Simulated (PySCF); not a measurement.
**Thiazole (C₃H₃NS): NMR shifts and electronic excitations in gas and solvents, part 1 of 2**

Aim: compute the NMR shifts and electronic excitations of Thiazole (C₃H₃NS) (`c1cscn1`), and see what a dielectric continuum does where one was used.

Programs: PySCF 2.14.0, with density-fitted response routines of our own. Each step states its level of theory. These are calculated values for one molecule, in the gas phase or a continuum, unless marked as measured. Atoms count from 0, in the outputs and in this text.

**Measured values to compare with.**

NIST CCCBDB Release 22 (SRD 101), experimental dipoles reports, for the gas: dipole moment 1.62 D.

The results are compared with them further down.

**1. The starting structure**

8 atoms, charge 0, multiplicity 1; geometry from: GFN2-xTB. The atoms were then displaced at random by about 0.01 Å, so the start is not that level's minimum.

Bonds of the start (Å): C0–C1 1.33, C1–S2 1.73, S2–C3 1.71, C3–N4 1.26, N4–C0 1.38, C0–H5 1.09, C1–H6 1.08, C3–H7 1.09.

**2. Relaxing the molecule at PBE0-D3(BJ)/def2-TZVP**

What the job is given:

```
{"job": {"xc": "PBE0", "basis": "def2-TZVP", "d3": "d3bj", "grid": 2, "shake": 0.01, "kind": "geom"}, "charge": 0, "multiplicity": 1}
C      0.578020     0.793110     0.374900
C      1.003480    -0.430210     0.675300
S     -0.291760    -1.569440     0.560820
C     -1.285450    -0.254670     0.111750
N     -0.759380     0.884710     0.046440
H      1.143750     1.721500     0.357330
H      2.005600    -0.737210     0.954940
H     -2.339140    -0.426930    -0.099110
```

Started as:

```
$ OMP_NUM_THREADS=1 python probes_run.py task.json out
```

The driver reads the jobs from task.json and runs them one after another.

The program printed:

```text
step   0  E = -568.79523943  max force = 0.041665
step   1  E = -568.79889212  max force = 0.005767
step   2  E = -568.79891901  max force = 0.003093
step   3  E = -568.79896115  max force = 0.002893
step   4  E = -568.79896959  max force = 0.001221
step   5  E = -568.79897481  max force = 0.000513
step   6  E = -568.79897546  max force = 0.000108
optimisation converged
```

It took 64 s on 1 thread of Arm Neoverse V1, shared host; peak memory 0.75 GiB.

Step by step:

```csv
step,energy from step 0 (eV),largest force component (eV/Å)
0,0.0000,2.1425
1,-0.0994,0.2966
2,-0.1001,0.1590
3,-0.1013,0.1488
4,-0.1015,0.0628
5,-0.1016,0.0264
6,-0.1017,0.0056
```

Distances of close pairs at the start and the end, largest changes first:

```csv
bond,before (Å),after (Å),change (Å)
C3–N4,1.257,1.296,+0.040
C0–C1,1.330,1.361,+0.032
C1–S2,1.729,1.705,-0.024
C0–N4,1.380,1.363,-0.017
S2–C3,1.708,1.716,+0.008
C3–H7,1.088,1.082,-0.006
C1–H6,1.085,1.078,-0.006
C0–H5,1.087,1.082,-0.005
```

The next job starts from the end point, and lists it.

```csv
at the end point,value
point group (found at 0.08 Å tolerance),Cs
"rotational constants (GHz, main isotopes)","8.630, 5.580, 3.389"
dipole moment (D),1.59
```

**3. Shielding tensors: PBE0/pcSseg-2**

What the job is given:

```
{"job": {"kind": "nmr", "xc": "PBE0", "basis": "pcSseg-2"}, "charge": 0, "multiplicity": 1}
C      0.603096     0.928060     0.493779
C      1.052172    -0.316911     0.812580
S     -0.230193    -1.433149     0.688061
C     -1.274028    -0.154750     0.219286
N     -0.715717     1.013649     0.158551
H      1.211446     1.822651     0.491449
H      2.044542    -0.621385     1.105170
H     -2.316547    -0.339686    -0.002952
```

With the program's defaults for keys left out, this is: GIAO PBE0/pcSseg-2 NMR shielding, non-relativistic, gas phase.

The program printed:

```text
coarse grid: 7808 points
cycle   1  E = -568.7642670422  dE =  9.445e-01  |g| = 3.230e-01  |ddm| = 2.192e+00
cycle   2  E = -568.7132106450  dE =  5.106e-02  |g| = 5.582e-01  |ddm| = 6.863e-01
cycle   3  E = -568.7890252480  dE = -7.581e-02  |g| = 7.397e-02  |ddm| = 4.726e-01
cycle   4  E = -568.7901012135  dE = -1.076e-03  |g| = 3.410e-02  |ddm| = 6.804e-02
cycle   5  E = -568.7903571753  dE = -2.560e-04  |g| = 1.064e-02  |ddm| = 2.870e-02
cycle   6  E = -568.7903812769  dE = -2.410e-05  |g| = 4.605e-03  |ddm| = 1.099e-02
cycle   7  E = -568.7903863902  dE = -5.113e-06  |g| = 1.193e-03  |ddm| = 4.152e-03
final grid: 72480 points
cycle   8  E = -568.7989857044  dE = -4.705e-05  |g| = 9.596e-03  |ddm| = 3.269e-02
cycle   9  E = -568.7989429218  dE =  4.278e-05  |g| = 1.579e-02  |ddm| = 1.907e-02
cycle  10  E = -568.7990067431  dE = -6.382e-05  |g| = 2.278e-03  |ddm| = 1.345e-02
cycle  11  E = -568.7990079721  dE = -1.229e-06  |g| = 4.656e-04  |ddm| = 1.718e-03
cycle  12  E = -568.7990080198  dE = -4.765e-08  |g| = 6.485e-05  |ddm| = 3.229e-04
cycle  13  E = -568.7990080207  dE = -9.079e-10  |g| = 1.964e-05  |ddm| = 6.164e-05
converged SCF energy = -568.7990080207

GIAO shielding tensors (ppm)
atom      isotropic    diamagn.    paramagn.     s11        s22        s33       span
  0 C       32.415     253.510    -221.095    -50.538     33.641    114.142    164.680
  1 C       58.737     259.510    -200.773    -33.825     63.416    146.621    180.446
  2 S      225.335    1058.014    -832.679      6.839    270.611    398.556    391.717
  3 C       23.630     256.954    -233.324    -63.885     25.514    109.261    173.146
  4 N     -105.021     320.799    -425.820   -414.193   -134.081    233.211    647.404
  5 H       23.236      31.054      -7.817     20.056     22.282     27.371      7.315
  6 H       24.080      30.880      -6.800     21.544     23.938     26.758      5.214
  7 H       22.691      30.370      -7.679     19.539     21.463     27.073      7.534
```

It took 21 s on 1 thread of Arm Neoverse V1, shared host; peak memory 1.1 GiB.

Shifts follow as δ = σ(reference) − σ, with reference shieldings (ppm) from runs at the same level and on the same kind of geometry: ¹H TMS 31.52, ¹³C TMS 186.0, ¹⁵N NH3 263.8, ³³S CS2 513. The references are single molecules in the gas phase, so shifts against H2O, NH3, PH3, H3PO4 or CFCl3 are not on the usual liquid scales and can be off by tens of ppm.

```csv
atoms,environment,σ (ppm),δ (ppm)
C3,aromatic CH between two ring heteroatoms,23.6,162.4
C0,aromatic CH next to a ring nitrogen,32.4,153.6
C1,aromatic CH next to the ring sulfur,58.7,127.3
H7,hydrogen on an aromatic CH between two ring heteroatoms,22.69,8.83
H5,hydrogen on an aromatic CH next to a ring nitrogen,23.24,8.29
H6,hydrogen on an aromatic CH next to the ring sulfur,24.08,7.44
S2,aromatic ring sulfur,225,288
N4,pyridine-type nitrogen of an azole,-105.0,368.8
```

Charges from the same density, by scheme (e):

```csv
atoms,Mulliken,IAO,Hirshfeld,ESP fit
C0,0.01,-0.07,-0.02,0.16
C1,-0.08,-0.36,-0.09,-0.30
S2,0.10,0.35,0.12,0.02
C3,0.07,-0.17,-0.01,0.14
N4,-0.30,-0.28,-0.18,-0.46
```

Mayer bond orders: C0–C1 1.62, C1–S2 1.17, S2–C3 1.21, C3–N4 1.69, N4–C0 1.35.

Ring of atoms C0, C1, S2, C3, N4: NICS(0) -13.2, NICS(1) -11.3, NICS(1)zz -31.8 ppm (means of both faces).

Orbitals, density, ELF and potential are computed afterwards from the orbital file.

Frontier orbitals at PBE0/pcSseg-2, with the share of their density that lies nearest to each atom:

```csv
orbital,energy (eV),lies on
HOMO,-7.40,"C0, C1, C3 about 25 % each; S2 12 %"
LUMO,-0.87,C3 25 %; S2 24 %; C1 18 %
```

ELF in a plane through or near 8 of the atoms.

Values, 10 rows by 14 columns:
```
0.00 0.00 0.00 0.00 0.00 0.00 0.00 0.00 0.00 0.00 0.00 0.00 0.00 0.00
0.00 0.00 0.00 0.00 0.00 0.00 0.12 0.57 0.61 0.20 0.00 0.00 0.00 0.00
0.00 0.00 0.00 0.05 0.35 0.03 0.33 0.88 0.94 0.64 0.04 0.00 0.00 0.00
0.00 0.00 0.01 0.86 1.00 0.74 0.74 0.54 0.26 0.37 0.02 0.01 0.00 0.00
0.00 0.00 0.01 0.65 0.94 0.22 0.34 0.41 0.88 0.56 0.92 0.93 0.07 0.00
0.00 0.00 0.00 0.01 0.07 0.76 0.76 0.23 0.50 0.32 1.00 0.99 0.15 0.00
0.00 0.00 0.00 0.05 0.76 0.94 0.21 0.68 0.39 0.28 0.25 0.34 0.01 0.00
0.00 0.00 0.00 0.14 0.98 0.99 0.16 0.72 0.96 0.65 0.01 0.00 0.00 0.00
0.00 0.00 0.00 0.00 0.16 0.26 0.00 0.16 0.61 0.23 0.00 0.00 0.00 0.00
0.00 0.00 0.00 0.00 0.00 0.00 0.00 0.00 0.00 0.00 0.00 0.00 0.00 0.00
```
The map spans 10.1 Å across and 8.2 Å up, centred on the molecule. Atoms in the plane (x, y in Å): C0 (-0.7, -0.7), C1 (-1.0, 0.6), S2 (0.5, 1.5), C3 (1.4, 0.0), N4 (0.6, -1.1), H5 (-1.4, -1.5), H6 (-1.9, 1.1), H7 (2.5, 0.0).

log10 of the density (e/Å³) in the same plane.

Ten even steps from '0' (-4.0) to '9' (2.0):
```
0000000000001111111100000000
0000000000112222222100000000
0000000001123344433210000000
0000001122234455544321000000
0000012333345566654321100000
0000123445555677665432100000
0000133566666689765432210000
0001134567776677665544321000
0000133556797666666655432100
0000123456676656687775432100
0000022345677666787775432100
0000012345678777776655432100
0000012456677779765443321000
0000012456766667765432210000
0000012345655556654321100000
0000012334444444443221000000
0000001223332333332210000000
0000000111111122221100000000
0000000000000011110000000000
0000000000000000000000000000
```
The map spans 10.1 Å across and 8.2 Å up, centred on the molecule. Atoms in the plane (x, y in Å): C0 (-0.7, -0.7), C1 (-1.0, 0.6), S2 (0.5, 1.5), C3 (1.4, 0.0), N4 (0.6, -1.1), H5 (-1.4, -1.5), H6 (-1.9, 1.1), H7 (2.5, 0.0).

On the surface of density 0.002 e/bohr³ the electrostatic potential runs, from the 1st to the 99th percentile, from -1.62 V near N4 to 1.43 V near H6.

**4. Nuclear shieldings: KT3/pcSseg-2**

Same as in step 3 but for these lines:

```diff
@@ -1,2 +1,2 @@
-{"job": {"kind": "nmr", "xc": "PBE0", "basis": "pcSseg-2"}, "charge": 0, "multiplicity": 1}
+{"job": {"kind": "nmr", "xc": "KT3", "basis": "pcSseg-2", "pop": false}, "charge": 0, "multiplicity": 1}
 C      0.603096     0.928060     0.493779
```

Method: GIAO KT3/pcSseg-2 NMR shielding, non-relativistic, gas phase.

The program printed:

```text
coarse grid: 7808 points
cycle   1  E = -574.6253770509  dE =  8.083e-01  |g| = 4.262e-01  |ddm| = 2.234e+00
cycle   2  E = -574.3863105506  dE =  2.391e-01  |g| = 1.026e+00  |ddm| = 1.578e+00
cycle   3  E = -574.6655940450  dE = -2.793e-01  |g| = 1.888e-01  |ddm| = 1.286e+00
cycle   4  E = -574.6738782543  dE = -8.284e-03  |g| = 6.962e-02  |ddm| = 1.891e-01
cycle   5  E = -574.6748285724  dE = -9.503e-04  |g| = 3.182e-02  |ddm| = 6.599e-02
cycle   6  E = -574.6750538174  dE = -2.252e-04  |g| = 1.427e-02  |ddm| = 3.481e-02
cycle   7  E = -574.6751061217  dE = -5.230e-05  |g| = 3.522e-03  |ddm| = 1.283e-02
cycle   8  E = -574.6751094085  dE = -3.287e-06  |g| = 3.119e-04  |ddm| = 2.916e-03
final grid: 72480 points
cycle   9  E = -574.7004454473  dE = -2.880e-04  |g| = 6.387e-03  |ddm| = 1.344e-01
cycle  10  E = -574.7004443314  dE =  1.116e-06  |g| = 3.800e-03  |ddm| = 5.351e-03
cycle  11  E = -574.7004415641  dE =  2.767e-06  |g| = 4.448e-03  |ddm| = 7.048e-03
cycle  12  E = -574.7004473033  dE = -5.739e-06  |g| = 7.360e-04  |ddm| = 4.218e-03
cycle  13  E = -574.7004474244  dE = -1.211e-07  |g| = 2.034e-04  |ddm| = 5.682e-04
cycle  14  E = -574.7004474343  dE = -9.889e-09  |g| = 4.129e-05  |ddm| = 1.573e-04
cycle  15  E = -574.7004474346  dE = -3.338e-10  |g| = 2.262e-05  |ddm| = 5.221e-05
converged SCF energy = -574.7004474346

GIAO shielding tensors (ppm)
atom      isotropic    diamagn.    paramagn.     s11        s22        s33       span
  0 C       41.309     254.843    -213.534    -30.435     43.662    110.701    141.136
  1 C       67.246     260.658    -193.412    -14.523     73.505    142.755    157.277
  2 S      266.281    1060.404    -794.123     74.547    301.342    422.953    348.406
  3 C       35.863     258.126    -222.263    -40.074     41.139    106.524    146.599
  4 N      -79.618     320.450    -400.068   -353.227   -108.665    223.038    576.265
  5 H       23.461      30.578      -7.117     20.373     22.733     27.278      6.905
  6 H       24.367      30.627      -6.260     21.775     24.389     26.935      5.160
  7 H       22.997      30.503      -7.506     19.732     22.077     27.183      7.450
```

It took 25 s on 1 thread of Arm Neoverse V1, shared host; peak memory 1 GiB.

In short: δ C3 147.4, C0 141.9, C1 116.0, S2 269, H7 8.63, H5 8.17 ppm.

**5. Shielding tensors: wB97X-D/pcSseg-2**

Same as in step 4 but for these lines:

```diff
@@ -1,2 +1,2 @@
-{"job": {"kind": "nmr", "xc": "KT3", "basis": "pcSseg-2", "pop": false}, "charge": 0, "multiplicity": 1}
+{"job": {"kind": "nmr", "xc": "wB97X-D", "basis": "pcSseg-2", "pop": false}, "charge": 0, "multiplicity": 1}
 C      0.603096     0.928060     0.493779
```

Method: GIAO wB97X-D/pcSseg-2 NMR shielding, non-relativistic, gas phase.

The program printed:

```text
coarse grid: 7808 points
cycle   1  E = -569.0257405137  dE =  1.096e+00  |g| = 3.486e-01  |ddm| = 2.167e+00
cycle   2  E = -569.0247212212  dE =  1.019e-03  |g| = 4.080e-01  |ddm| = 4.410e-01
cycle   3  E = -569.0584315535  dE = -3.371e-02  |g| = 4.626e-02  |ddm| = 2.451e-01
cycle   4  E = -569.0589698998  dE = -5.383e-04  |g| = 2.024e-02  |ddm| = 6.827e-02
cycle   5  E = -569.0590741185  dE = -1.042e-04  |g| = 9.224e-03  |ddm| = 2.959e-02
cycle   6  E = -569.0590973372  dE = -2.322e-05  |g| = 1.778e-03  |ddm| = 1.207e-02
cycle   7  E = -569.0590986312  dE = -1.294e-06  |g| = 1.053e-03  |ddm| = 4.866e-03
final grid: 72480 points
cycle   8  E = -569.0705886961  dE = -1.689e-04  |g| = 6.050e-03  |ddm| = 4.261e-02
cycle   9  E = -569.0705888106  dE = -1.145e-07  |g| = 5.950e-03  |ddm| = 7.911e-03
cycle  10  E = -569.0705963260  dE = -7.515e-06  |g| = 9.456e-04  |ddm| = 4.356e-03
cycle  11  E = -569.0705965074  dE = -1.814e-07  |g| = 5.379e-04  |ddm| = 1.031e-03
cycle  12  E = -569.0705965767  dE = -6.936e-08  |g| = 1.002e-04  |ddm| = 3.644e-04
cycle  13  E = -569.0705965810  dE = -4.260e-09  |g| = 2.219e-05  |ddm| = 1.550e-04
cycle  14  E = -569.0705965815  dE = -4.798e-10  |g| = 1.884e-05  |ddm| = 6.757e-05
converged SCF energy = -569.0705965815

GIAO shielding tensors (ppm)
atom      isotropic    diamagn.    paramagn.     s11        s22        s33       span
  0 C       31.081     252.888    -221.807    -55.162     33.557    114.849    170.011
  1 C       56.627     259.339    -202.712    -39.457     62.037    147.301    186.758
  2 S      217.863    1058.198    -840.335     -9.740    274.936    388.392    398.132
  3 C       20.087     256.743    -236.656    -71.984     21.894    110.352    182.336
  4 N     -108.178     319.883    -428.061   -420.245   -139.270    234.981    655.226
  5 H       23.373      30.976      -7.602     20.229     22.340     27.551      7.322
  6 H       24.176      30.886      -6.710     21.699     23.962     26.866      5.167
  7 H       22.758      30.264      -7.506     19.716     21.421     27.138      7.422
```

Run time: 21 s. Hardware: 1 thread of Arm Neoverse V1, shared host; peak memory 1.1 GiB.

In short: δ C3 166.2, C0 155.2, C1 129.7, S2 293, H7 8.88, H5 8.26 ppm.

**6. Nuclear shieldings: B97-2/pcSseg-2**

Same as in step 5 but for these lines:

```diff
@@ -1,2 +1,2 @@
-{"job": {"kind": "nmr", "xc": "wB97X-D", "basis": "pcSseg-2", "pop": false}, "charge": 0, "multiplicity": 1}
+{"job": {"kind": "nmr", "xc": "B97-2", "basis": "pcSseg-2", "pop": false}, "charge": 0, "multiplicity": 1}
 C      0.603096     0.928060     0.493779
```

Method: GIAO B97-2/pcSseg-2 NMR shielding, non-relativistic, gas phase.

The program printed:

```text
coarse grid: 7808 points
cycle   1  E = -569.0679027717  dE =  9.158e-01  |g| = 3.268e-01  |ddm| = 2.194e+00
cycle   2  E = -569.0060333856  dE =  6.187e-02  |g| = 5.967e-01  |ddm| = 7.294e-01
cycle   3  E = -569.0939434352  dE = -8.791e-02  |g| = 7.806e-02  |ddm| = 5.102e-01
cycle   4  E = -569.0951809424  dE = -1.238e-03  |g| = 3.575e-02  |ddm| = 7.605e-02
cycle   5  E = -569.0954583637  dE = -2.774e-04  |g| = 1.231e-02  |ddm| = 3.087e-02
cycle   6  E = -569.0954916149  dE = -3.325e-05  |g| = 4.941e-03  |ddm| = 1.237e-02
cycle   7  E = -569.0954974666  dE = -5.852e-06  |g| = 1.328e-03  |ddm| = 4.328e-03
final grid: 72480 points
cycle   8  E = -569.1026714331  dE = -6.531e-05  |g| = 3.409e-03  |ddm| = 4.048e-02
cycle   9  E = -569.1026669487  dE =  4.484e-06  |g| = 5.061e-03  |ddm| = 6.196e-03
cycle  10  E = -569.1026736936  dE = -6.745e-06  |g| = 9.609e-04  |ddm| = 4.506e-03
cycle  11  E = -569.1026738423  dE = -1.487e-07  |g| = 5.796e-04  |ddm| = 1.039e-03
cycle  12  E = -569.1026739238  dE = -8.150e-08  |g| = 6.628e-05  |ddm| = 3.786e-04
cycle  13  E = -569.1026739240  dE = -2.310e-10  |g| = 5.492e-05  |ddm| = 7.105e-05
cycle  14  E = -569.1026739247  dE = -7.255e-10  |g| = 4.757e-06  |ddm| = 3.901e-05
converged SCF energy = -569.1026739247

GIAO shielding tensors (ppm)
atom      isotropic    diamagn.    paramagn.     s11        s22        s33       span
  0 C       34.696     253.934    -219.238    -46.159     36.309    113.939    160.098
  1 C       60.639     259.522    -198.883    -29.402     65.647    145.674    175.076
  2 S      233.357    1058.551    -825.193     20.355    278.211    401.507    381.152
  3 C       26.111     257.155    -231.044    -59.377     28.727    108.985    168.362
  4 N      -98.192     321.266    -419.458   -398.768   -127.304    231.494    630.262
  5 H       23.398      31.136      -7.738     20.262     22.480     27.453      7.190
  6 H       24.254      30.952      -6.698     21.717     24.145     26.901      5.184
  7 H       22.854      30.410      -7.556     19.715     21.663     27.183      7.468
```

Run time: 16 s. Hardware: 1 thread of Arm Neoverse V1, shared host; peak memory 1.1 GiB.

Key values: δ C3 159.3, C0 150.7, C1 124.7, S2 284, H7 8.78, H5 8.24 ppm.

**7. NMR shieldings: WP04/pcSseg-2 in chloroform**

Same as in step 6 but for these lines:

```diff
@@ -1,2 +1,2 @@
-{"job": {"kind": "nmr", "xc": "B97-2", "basis": "pcSseg-2", "pop": false}, "charge": 0, "multiplicity": 1}
+{"job": {"kind": "nmr", "xc": "WP04", "basis": "pcSseg-2", "pop": false, "solvent": "chloroform"}, "charge": 0, "multiplicity": 1}
 C      0.603096     0.928060     0.493779
```

Method: GIAO WP04/pcSseg-2 NMR shielding, non-relativistic, IEF-PCM chloroform.

The program printed:

```text
coarse grid: 7808 points
cycle   1  E = -576.9117810078  dE =  8.458e-01  |g| = 5.407e-01  |ddm| = 2.152e+00
cycle   2  E = -576.7612465358  dE =  1.505e-01  |g| = 9.346e-01  |ddm| = 1.085e+00
cycle   3  E = -576.9751779233  dE = -2.139e-01  |g| = 1.749e-01  |ddm| = 7.650e-01
cycle   4  E = -576.9815418636  dE = -6.364e-03  |g| = 5.100e-02  |ddm| = 1.388e-01
cycle   5  E = -576.9820560940  dE = -5.142e-04  |g| = 2.048e-02  |ddm| = 4.027e-02
cycle   6  E = -576.9821405887  dE = -8.449e-05  |g| = 6.306e-03  |ddm| = 1.627e-02
cycle   7  E = -576.9821490294  dE = -8.441e-06  |g| = 2.002e-03  |ddm| = 4.796e-03
final grid: 72480 points
cycle   8  E = -576.9976660661  dE = -7.898e-05  |g| = 8.907e-03  |ddm| = 4.307e-02
cycle   9  E = -576.9976167499  dE =  4.932e-05  |g| = 1.606e-02  |ddm| = 1.767e-02
cycle  10  E = -576.9976850181  dE = -6.827e-05  |g| = 2.005e-03  |ddm| = 1.241e-02
cycle  11  E = -576.9976859248  dE = -9.067e-07  |g| = 7.628e-04  |ddm| = 1.684e-03
cycle  12  E = -576.9976860557  dE = -1.309e-07  |g| = 1.431e-04  |ddm| = 5.095e-04
cycle  13  E = -576.9976860588  dE = -3.136e-09  |g| = 7.442e-05  |ddm| = 1.398e-04
cycle  14  E = -576.9976860600  dE = -1.212e-09  |g| = 2.275e-05  |ddm| = 5.500e-05
cycle  15  E = -576.9976860601  dE = -1.196e-10  |g| = 4.086e-06  |ddm| = 1.643e-05
converged SCF energy = -576.9976860601

GIAO shielding tensors (ppm)
atom      isotropic    diamagn.    paramagn.     s11        s22        s33       span
  0 C       20.526     253.947    -233.421    -63.158     22.588    102.148    165.305
  1 C       41.625     259.516    -217.890    -52.014     44.706    132.184    184.198
  2 S      173.129    1061.606    -888.477    -42.635    223.478    338.546    381.181
  3 C        6.109     256.782    -250.673    -85.373      7.095     96.605    181.978
  4 N     -106.274     321.336    -427.610   -393.241   -141.233    215.653    608.894
  5 H       23.815      30.687      -6.872     20.810     23.060     27.575      6.765
  6 H       24.340      30.338      -5.998     21.883     24.106     27.031      5.147
  7 H       23.054      30.087      -7.033     20.154     21.823     27.186      7.032
```

It took 17 s on 1 thread of Arm Neoverse V1, shared host; peak memory 1.4 GiB.

In short: δ C3 169.0, C0 154.6, C1 133.5, S2 306, H7 8.81, H5 8.05 ppm.

**8. NMR shieldings: wB97X-D/pcSseg-2 in chloroform**

Same as in step 7 but for these lines:

```diff
@@ -1,2 +1,2 @@
-{"job": {"kind": "nmr", "xc": "WP04", "basis": "pcSseg-2", "pop": false, "solvent": "chloroform"}, "charge": 0, "multiplicity": 1}
+{"job": {"kind": "nmr", "xc": "wB97X-D", "basis": "pcSseg-2", "pop": false, "solvent": "chloroform"}, "charge": 0, "multiplicity": 1}
 C      0.603096     0.928060     0.493779
```

Method: GIAO wB97X-D/pcSseg-2 NMR shielding, non-relativistic, IEF-PCM chloroform.

The program printed:

```text
coarse grid: 7808 points
cycle   1  E = -569.0335411404  dE =  1.088e+00  |g| = 3.339e-01  |ddm| = 2.166e+00
cycle   2  E = -569.0377888205  dE = -4.248e-03  |g| = 3.631e-01  |ddm| = 3.872e-01
cycle   3  E = -569.0639048155  dE = -2.612e-02  |g| = 4.040e-02  |ddm| = 2.016e-01
cycle   4  E = -569.0643837408  dE = -4.789e-04  |g| = 1.430e-02  |ddm| = 7.110e-02
cycle   5  E = -569.0644418074  dE = -5.807e-05  |g| = 7.445e-03  |ddm| = 2.963e-02
cycle   6  E = -569.0644570533  dE = -1.525e-05  |g| = 1.371e-03  |ddm| = 1.115e-02
cycle   7  E = -569.0644580993  dE = -1.046e-06  |g| = 6.863e-04  |ddm| = 5.713e-03
final grid: 72480 points
cycle   8  E = -569.0758977997  dE = -1.683e-04  |g| = 5.967e-03  |ddm| = 4.329e-02
cycle   9  E = -569.0758992253  dE = -1.426e-06  |g| = 5.447e-03  |ddm| = 7.468e-03
cycle  10  E = -569.0759052901  dE = -6.065e-06  |g| = 7.615e-04  |ddm| = 3.742e-03
cycle  11  E = -569.0759054087  dE = -1.185e-07  |g| = 4.707e-04  |ddm| = 8.336e-04
cycle  12  E = -569.0759054607  dE = -5.207e-08  |g| = 8.761e-05  |ddm| = 3.177e-04
cycle  13  E = -569.0759054646  dE = -3.830e-09  |g| = 1.985e-05  |ddm| = 1.486e-04
cycle  14  E = -569.0759054650  dE = -4.688e-10  |g| = 1.179e-05  |ddm| = 6.310e-05
converged SCF energy = -569.0759054650

GIAO shielding tensors (ppm)
atom      isotropic    diamagn.    paramagn.     s11        s22        s33       span
  0 C       31.485     253.430    -221.945    -55.027     33.862    115.620    170.648
  1 C       54.629     258.974    -204.345    -42.075     57.412    148.549    190.623
  2 S      215.301    1058.034    -842.733    -13.876    269.389    390.389    404.264
  3 C       17.257     256.620    -239.364    -74.373     14.740    111.403    185.777
  4 N      -95.409     321.436    -416.845   -387.066   -134.813    235.654    622.720
  5 H       23.293      30.722      -7.429     20.027     22.496     27.356      7.328
  6 H       23.819      30.373      -6.554     21.233     23.654     26.572      5.339
  7 H       22.542      29.839      -7.297     19.392     21.378     26.854      7.462
```

It took 21 s on 1 thread of Arm Neoverse V1, shared host; peak memory 1 GiB.

This run: δ C3 169.9, C0 155.6, C1 132.5, S2 295, H7 9.07, H5 8.32 ppm.

(Continued in part 2 of 2.)
